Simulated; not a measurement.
With the unnamed program at the r²SCAN level (PAW), CsPbCl3 in the cubic perovskite structure (Pm-3m) relaxes to a = 5.671 Å. Cs has 12 nearest neighbours from 4.01 Å (cuboctahedral); Pb has 6 nearest neighbours from 2.84 Å (octahedral). Against the elements it lies at -1.70 eV/atom, with no fitted shifts.

The Kohn–Sham gap is 2.45 eV (direct). The valence maximum lies at R and the conduction minimum at R. The screened hybrid HSE06 puts the gap at 2.75 eV. Gap from r²SCAN with spin–orbit coupling: 1.17 eV. The hole mass is 0.21 mₑ (isotropic).

An equation-of-state fit gives a bulk modulus of 24.8 GPa. The relaxed-ion elastic constants in GPa are C11 = 57.5, C12 = 8.4, C44 = 5.5. The elastic constants imply a Debye temperature near 161 K. Bader charges are Cs +0.91, Pb +1.32, Cl -0.74 e.

Measured, for comparison: a (Å) 5.605 [high temperature; as given in Roberto L. Moreira, Anderson Dias, Journal of Physics and Chemistry of Solids (2007), arXiv:cond-mat/0703451] against 5.671. The calculation is for a static lattice.

This is a known high-temperature phase of the composition, computed here at zero pressure and temperature. The r²SCAN relaxation kept the symmetry of its start; whether a distortion lowers the energy is not shown. The references are the lowest solids computed at this level, not always the standard phases (solids in place of the gases). Spin–orbit coupling is left out wherever it is not named.

Potentials: the later of the program's two PAW sets.
